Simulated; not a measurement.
# BO+ (singlet): PBE, r2SCAN, PBE0, B3LYP, wB97M-V, B2PLYP, RPA-PBE over vertical gaps between states, cc-pVDZ

How well do these functionals follow the top wave-function level for BO+ (singlet) over vertical gaps between states?

Program: an electronic-structure code, Gaussian basis. Level of theory: cc-pVDZ, all electrons in the functionals, frozen cores in the correlation of double hybrids and RPA. These are calculated values, not measurements.

To be run: PBE, r2SCAN, PBE0, B3LYP, wB97M-V, B2PLYP, RPA-PBE, at charge 1, singlet; charge 1, triplet.

5 further runs of the same task are left out: 2 for a known fault of the program, 3 set aside as unsound or not needed.

### 1 The system

The geometry is a PBE0/def2-TZVP stationary point (not a proven minimum).

2 atoms, charge 1, spin multiplicity 1.

Atoms are counted from 1 here; the program's logs count them from 0.

Bond lengths: B1–O2 1.185 Å.

No dispersion term is added; wB97M-V holds VV10 nonlocal correlation. B3LYP takes the VWN-RPA correlation.

The geometry shown and the zero of energy belong to the point charge 1, singlet. The yardstick, FCI, and other wave-function levels (R restricted, U unrestricted, valence and pair active spaces) come from earlier runs.

### 2 PBE, charge 1, singlet

Contents of in.yaml:

```yaml
crystal:
  periodic: [false, false, false]
  atoms:
    - {symbol: B, position_ang: [0.000000, 0.000000, 0.000000]}
    - {symbol: O, position_ang: [0.000000, 0.000000, 1.185000]}
basis:
  gaussian: {orbitals: cc-pVDZ}
total_charge: 1
magnetization: {spin_polarized: true, initial_magnetization: 0}
hamiltonian: {xc: {name: PBE}}
output: {orbitals: {seedname: orbitals}}
```

Started as:

```
dft run in.yaml --threads 1 --pin off --events-out ev --progress --plain --max-ram 2816MiB --backend cpu
```

The program printed:

```text
Functional definition: PBE
  name "PBE"
  cite "Perdew, Burke & Ernzerhof, Phys. Rev. Lett. 77, 3865 (1996) doi:10.1103/PhysRevLett.77.3865"
  parent pbe
  parameter kappa = 0.804
  parameter beta = 0.06672455060314922
  exchange = pbe_x(kappa = kappa, mu = beta*pi^2/3)
  correlation = pbe_c(beta = beta)
289 factors; their error is unknown
mean field evaluation 1: about -2677.0027 eV, gradient 8.4e1 eV
mean field evaluation 2: about -2476.1422 eV, gradient 1.6e2 eV
mean field evaluation 4: about -2705.4687 eV, gradient 9.6e0 eV
mean field evaluation 8: about -2705.8561 eV, gradient 1.3e-1 eV
mean field evaluation 16: about -2705.8353 eV, gradient 3.6e-5 eV
mean field evaluation 32: about -2696.9216 eV, gradient 1.8e-4 eV
mean field evaluation 64: about -2700.2126 eV, gradient 1.0e1 eV
mean field evaluation 96: about -2705.2443 eV, gradient 4.1e0 eV
mean field -2705.83529950 eV, -99.4376131755 hartree, gradient 5.1e-7 eV, S^2 0.000000; 11 other end points of the search recorded, 0 dependent functions left out
reference -2705.83532337 eV, -99.4376140530 hartree; 6, 6 occupied and 22, 22 virtual orbitals, 289 factors
Total energy: -2705.83532337 eV, -99.4376140530 hartree
```

It took 1.3 s on 1 thread of AMD EPYC 7R13, shared host.

From the report: ⟨S²⟩ of the determinant 0.000 (pure singlet: 0.00).

### 3 PBE, charge 1, triplet

in.yaml, as its differences from that of step 2:

```diff
@@ -8,3 +8,3 @@
 total_charge: 1
-magnetization: {spin_polarized: true, initial_magnetization: 0}
+magnetization: {spin_polarized: true, initial_magnetization: 2}
 hamiltonian: {xc: {name: PBE}}
```

Same command.

The program printed:

```text
Functional definition: PBE
  name "PBE"
  cite "Perdew, Burke & Ernzerhof, Phys. Rev. Lett. 77, 3865 (1996) doi:10.1103/PhysRevLett.77.3865"
  parent pbe
  parameter kappa = 0.804
  parameter beta = 0.06672455060314922
  exchange = pbe_x(kappa = kappa, mu = beta*pi^2/3)
  correlation = pbe_c(beta = beta)
289 factors; their error is unknown
mean field evaluation 1: about -2694.6981 eV, gradient 5.1e1 eV
mean field evaluation 2: about -2622.9730 eV, gradient 1.2e2 eV
mean field evaluation 4: about -2704.6312 eV, gradient 2.1e0 eV
mean field evaluation 8: about -2704.6277 eV, gradient 4.8e-3 eV
mean field evaluation 16: about -2704.6290 eV, gradient 2.0e-1 eV
mean field -2704.62772537 eV, -99.3932356450 hartree, gradient 2.5e-5 eV, S^2 2.001877; 2 other end points of the search recorded, 0 dependent functions left out
reference -2704.62774781 eV, -99.3932364695 hartree; 7, 5 occupied and 21, 23 virtual orbitals, 289 factors
Total energy: -2704.62774781 eV, -99.3932364695 hartree
```

It took 0.44 s on 1 thread of AMD EPYC 7R13, shared host.

From the report: ⟨S²⟩ of the determinant 2.002 (pure triplet: 2.00).

From charge 1, singlet: +116.5 kJ/mol.

### 4 r2SCAN, charge 1, singlet

Contents of in.yaml:

```yaml
crystal:
  periodic: [false, false, false]
  atoms:
    - {symbol: B, position_ang: [0.000000, 0.000000, 0.000000]}
    - {symbol: O, position_ang: [0.000000, 0.000000, 1.185000]}
basis:
  gaussian: {orbitals: cc-pVDZ}
total_charge: 1
magnetization: {spin_polarized: true, initial_magnetization: 0}
hamiltonian: {xc: {name: r2SCAN}}
```

Same command.

The program printed:

```text
Functional definition: r2SCAN
  name "r2SCAN"
  cite "Furness, Kaplan, Ning, Perdew & Sun, J. Phys. Chem. Lett. 11, 8208 (2020) doi:10.1021/acs.jpclett.0c02405"
  cite "Furness, Kaplan, Ning, Perdew & Sun, J. Phys. Chem. Lett. 11, 9248 (2020) doi:10.1021/acs.jpclett.0c03077"
  parent r2scan
  parameter k0 = 0.174
  parameter k1 = 0.065
  parameter a1 = 4.9479
  exchange = r2scan_x(k0 = k0, k1 = k1, a1 = a1)
  correlation = r2scan_c
289 factors; their error is unknown
mean field evaluation 1: about -2681.9181 eV, gradient 7.9e1 eV
mean field evaluation 2: about -2502.0776 eV, gradient 1.5e2 eV
mean field evaluation 4: about -2707.2273 eV, gradient 6.0e0 eV
mean field evaluation 8: about -2707.3877 eV, gradient 1.0e-1 eV
mean field evaluation 16: about -2707.3680 eV, gradient 1.4e-5 eV
mean field evaluation 32: about -2681.9181 eV, gradient 7.9e1 eV
mean field -2707.37035779 eV, -99.4940255273 hartree, gradient 3.8e-6 eV, S^2 0.064721; 5 other end points of the search recorded, 0 dependent functions left out
reference -2707.37036535 eV, -99.4940258052 hartree; 6, 6 occupied and 22, 22 virtual orbitals, 289 factors
Total energy: -2707.37036535 eV, -99.4940258052 hartree
```

Wall time 1.6 s (1 thread of AMD EPYC 7R13, shared host).

From the report: ⟨S²⟩ of the determinant 0.065 (pure singlet: 0.00).

### 5 r2SCAN, charge 1, triplet

in.yaml, as its differences from that of step 4:

```diff
@@ -8,3 +8,3 @@
 total_charge: 1
-magnetization: {spin_polarized: true, initial_magnetization: 0}
+magnetization: {spin_polarized: true, initial_magnetization: 2}
 hamiltonian: {xc: {name: r2SCAN}}
```

Same command.

The program printed:

```text
Functional definition: r2SCAN
  name "r2SCAN"
  cite "Furness, Kaplan, Ning, Perdew & Sun, J. Phys. Chem. Lett. 11, 8208 (2020) doi:10.1021/acs.jpclett.0c02405"
  cite "Furness, Kaplan, Ning, Perdew & Sun, J. Phys. Chem. Lett. 11, 9248 (2020) doi:10.1021/acs.jpclett.0c03077"
  parent r2scan
  parameter k0 = 0.174
  parameter k1 = 0.065
  parameter a1 = 4.9479
  exchange = r2scan_x(k0 = k0, k1 = k1, a1 = a1)
  correlation = r2scan_c
289 factors; their error is unknown
mean field evaluation 1: about -2698.1540 eV, gradient 4.7e1 eV
mean field evaluation 2: about -2647.6234 eV, gradient 1.1e2 eV
mean field evaluation 4: about -2706.6822 eV, gradient 1.5e0 eV
mean field evaluation 8: about -2706.6706 eV, gradient 7.3e-3 eV
mean field -2706.67055826 eV, -99.4683083687 hartree, gradient 3.2e-5 eV, S^2 2.003328; 0 other end points of the search recorded, 0 dependent functions left out
reference -2706.67056525 eV, -99.4683086257 hartree; 7, 5 occupied and 21, 23 virtual orbitals, 289 factors
Total energy: -2706.67056525 eV, -99.4683086257 hartree
```

It took 0.79 s on 1 thread of AMD EPYC 7R13, shared host.

From the report: ⟨S²⟩ of the determinant 2.003 (pure triplet: 2.00).

From charge 1, singlet: +67.5 kJ/mol.

### 6 PBE0, charge 1, singlet

in.yaml, as its differences from that of step 5:

```diff
@@ -8,3 +8,4 @@
 total_charge: 1
-magnetization: {spin_polarized: true, initial_magnetization: 2}
-hamiltonian: {xc: {name: r2SCAN}}
+magnetization: {spin_polarized: true, initial_magnetization: 0}
+hamiltonian: {xc: {name: PBE0}}
+output: {orbitals: {seedname: orbitals}}
```

Same command.

The program printed:

```text
Functional definition: PBE0
  name "PBE0"
  cite "Adamo & Barone, J. Chem. Phys. 110, 6158 (1999) doi:10.1063/1.478522"
  cite "Perdew, Burke & Ernzerhof, Phys. Rev. Lett. 77, 3865 (1996) doi:10.1103/PhysRevLett.77.3865"
  parent pbe
  parameter a = 0.25
  parameter kappa = 0.804
  parameter beta = 0.06672455060314922
  exchange = (1 - a)*pbe_x(kappa = kappa, mu = beta*pi^2/3) + a*exact_x
  correlation = pbe_c(beta = beta)
260 factors; integrals over basis functions are off by at most 8.2e-4 eV
mean field evaluation 1: about -2682.1420 eV, gradient 7.6e1 eV
mean field evaluation 2: about -2512.5371 eV, gradient 1.6e2 eV
mean field evaluation 4: about -2705.4241 eV, gradient 5.6e0 eV
mean field evaluation 8: about -2705.5704 eV, gradient 3.7e-1 eV
mean field evaluation 16: about -2704.2195 eV, gradient 1.3e1 eV
mean field -2705.57110628 eV, -99.4279042538 hartree, gradient 9.7e-6 eV, S^2 0.000000; 2 other end points of the search recorded, 0 dependent functions left out
reference -2705.57112414 eV, -99.4279049101 hartree; 6, 6 occupied and 22, 22 virtual orbitals, 260 factors
Total energy: -2705.57112414 eV, -99.4279049101 hartree
```

It took 0.36 s on 1 thread of AMD EPYC 7R13, shared host.

From the report: ⟨S²⟩ of the determinant 0.000 (pure singlet: 0.00).

### 7 PBE0, charge 1, triplet

in.yaml, as its differences from that of step 6:

```diff
@@ -8,3 +8,3 @@
 total_charge: 1
-magnetization: {spin_polarized: true, initial_magnetization: 0}
+magnetization: {spin_polarized: true, initial_magnetization: 2}
 hamiltonian: {xc: {name: PBE0}}
```

The command is unchanged.

The program printed:

```text
Functional definition: PBE0
  name "PBE0"
  cite "Adamo & Barone, J. Chem. Phys. 110, 6158 (1999) doi:10.1063/1.478522"
  cite "Perdew, Burke & Ernzerhof, Phys. Rev. Lett. 77, 3865 (1996) doi:10.1103/PhysRevLett.77.3865"
  parent pbe
  parameter a = 0.25
  parameter kappa = 0.804
  parameter beta = 0.06672455060314922
  exchange = (1 - a)*pbe_x(kappa = kappa, mu = beta*pi^2/3) + a*exact_x
  correlation = pbe_c(beta = beta)
260 factors; integrals over basis functions are off by at most 8.2e-4 eV
mean field evaluation 1: about -2697.2137 eV, gradient 4.5e1 eV
mean field evaluation 2: about -2676.7830 eV, gradient 8.2e1 eV
mean field evaluation 4: about -2704.8948 eV, gradient 8.2e-1 eV
mean field evaluation 8: about -2704.8983 eV, gradient 1.0e-2 eV
mean field -2704.89831294 eV, -99.4031795545 hartree, gradient 4.1e-5 eV, S^2 2.001978; 0 other end points of the search recorded, 0 dependent functions left out
reference -2704.89832977 eV, -99.4031801729 hartree; 7, 5 occupied and 21, 23 virtual orbitals, 260 factors
Total energy: -2704.89832977 eV, -99.4031801729 hartree
```

It took 0.33 s on 1 thread of AMD EPYC 7R13, shared host.

From the report: ⟨S²⟩ of the determinant 2.002 (pure triplet: 2.00).

From charge 1, singlet: +64.9 kJ/mol.

### 8 B3LYP, charge 1, singlet

Contents of in.yaml:

```yaml
crystal:
  periodic: [false, false, false]
  atoms:
    - {symbol: B, position_ang: [0.000000, 0.000000, 0.000000]}
    - {symbol: O, position_ang: [0.000000, 0.000000, 1.185000]}
basis:
  gaussian: {orbitals: cc-pVDZ}
total_charge: 1
magnetization: {spin_polarized: true, initial_magnetization: 0}
hamiltonian: {xc: {name: B3LYP}}
```

Same command.

The program printed (excerpt; [...] marks lines left out):

```text
Functional definition: B3LYP
  name "B3LYP"
  cite "Stephens, Devlin, Chabalowski & Frisch, J. Phys. Chem. 98, 11623 (1994) doi:10.1021/j100096a001"
  cite "Becke, Phys. Rev. A 38, 3098 (1988) doi:10.1103/PhysRevA.38.3098"
  cite "Lee, Yang & Parr, Phys. Rev. B 37, 785 (1988) doi:10.1103/PhysRevB.37.785"
  cite "Vosko, Wilk & Nusair, Can. J. Phys. 58, 1200 (1980) doi:10.1139/p80-159"
[...]
260 factors; integrals over basis functions are off by at most 8.2e-4 eV
[...]
mean field -2708.84795146 eV, -99.5483260929 hartree, gradient 1.4e-6 eV, S^2 0.000000; 2 other end points of the search recorded, 0 dependent functions left out
reference -2708.84810188 eV, -99.5483316207 hartree; 6, 6 occupied and 22, 22 virtual orbitals, 260 factors
Total energy: -2708.84810188 eV, -99.5483316207 hartree
```

Wall time 0.46 s (1 thread of AMD EPYC 7R13, shared host).

From the report: ⟨S²⟩ of the determinant 0.000 (pure singlet: 0.00).

(Part 1 of 2 ends here.)
